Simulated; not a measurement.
**Property card for BaSnO₃**

BaSnO$_{3}$:
```xyz
5
Lattice="4.0827 0.0000 0.0000 0.0000 4.0827 0.0000 0.0000 0.0000 4.0827" Properties=species:S:1:pos:R:3 pbc="T T T"
Ba     0.0000     0.0000     0.0000
Sn     2.0414     2.0414     2.0414
O      0.0000     2.0414     2.0414
O      2.0414     2.0414     0.0000
O      2.0414     0.0000     2.0414
```

Space group Pm-3m (No. 221), cubic perovskite; conventional cell a = 4.083 Å, b = 4.083 Å, c = 4.083 Å, α = 90.00°, β = 90.00°, γ = 90.00°.

Method: LDA in a plane-wave PAW code. The cell and atoms are relaxed at this level. Other levels are named where they apply.

Cell and energy:

- Volume per atom = 13.61 Å³
- Density = 7.42 g/cm³
- Formation energy from the elements (no fitted shifts) = -2.39 eV/atom

Electronic structure:

- Band gap: 1.14 eV (indirect)
- Valence-band maximum: at R
- Conduction-band minimum: at Γ
- Smallest direct gap on the standard path: 1.61 eV
- Electron effective mass: 0.18 mₑ (isotropic)

Mechanics:

- Bulk modulus (Birch–Murnaghan fit) = 166 GPa
- Pressure derivative B′ = 4.9
- Elastic constants (relaxed ions, GPa) = C11 = 312, C12 = 93.6, C44 = 100
- Mechanical stability = stable (all eigenvalues of C positive)
- Hill bulk and shear moduli = 166 and 104 GPa
- Young's modulus = 258 GPa
- Poisson's ratio = 0.24
- Debye temperature from the elastic constants = 517 K

Dielectric response:

Electronic dielectric constant ε∞ (DFPT): 4.79
Static dielectric constant ε0 (ions relaxed, cell fixed): 21.0
Born charges (a third of the trace): Ba +2.78, Sn +4.42, O -2.40 e

Phonons:

- Highest zone-centre frequency (without LO–TO term): 639 cm^-1
- Zone-centre stability: no imaginary mode at Γ
- Dynamical stability on the path: stable (no imaginary branch)
- Zero-point energy: 53.4 meV/atom
- Vibrational entropy at 300 K: 25.0 J/(K·mol of atoms)

Measured values beside these (the calculation is for a static lattice, so differences also hold thermal and zero-point effects unless the basis says static lattice):

```tsv
quantity	measured	LDA	basis and source
gap (eV)	2.95	1.14 (no spin–orbit coupling)	indirect, from the absorption edge of a single crystal; temperature not stated; as given in Hyung Joon Kim, Useong Kim, Tai Hoon Kim et al., Physical Review B (2012), arXiv:1207.0764
a (Å)	4.116	4.083	temperature not stated; as given in Woong-Jhae Lee, Hyung Joon Kim, Jeonghun Kang et al., Annual Review of Materials Research (2017), arXiv:1707.09778
ε∞	3.30	4.79	temperature not stated; as given in Jiangang He, Cesare Franchini, Journal of Physics Condensed Matter (2017), arXiv:1706.08159
```

Symmetry was held in the LDA relaxation. The references are the lowest solids computed at this level, not always the standard phases (solids in place of the gases). Scalar-relativistic: spin–orbit coupling is off unless named, which matters more the heavier the elements.

Potentials: the later of the program's two PAW sets.
